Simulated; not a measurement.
According to plane-wave PAW PBE, BaTe in the rock salt structure (Fm-3m) relaxes to a = 7.065 Å. Ba has 6 nearest neighbours from 3.53 Å (octahedral); Te has 6 nearest neighbours from 3.53 Å (octahedral). Against the elements it lies at -1.82 eV/atom, with no fitted shifts.

It is gapped at this level: 1.66 eV (indirect). The valence maximum lies at Γ and the conduction minimum at X (3 equivalent valleys).

Measured, for comparison: gap (eV) 3.08 [optical gap; below room temperature; 113 K; as given in M J Lucero, T M Henderson, G E Scuseria, Journal of Physics Condensed Matter (2012), arXiv:1111.4515] against 1.66 (no spin–orbit coupling); a (Å) 7.007 [room temperature; as given in M J Lucero, T M Henderson, G E Scuseria, Journal of Physics Condensed Matter (2012), arXiv:1111.4515] against 7.065. The calculation is for a static lattice.

The PBE relaxation kept the symmetry of its start. The references are the lowest solids computed at this level, not always the standard phases. Scalar-relativistic: spin–orbit coupling is off unless named, which matters more the heavier the elements.

Potentials: the later of the program's two PAW sets.
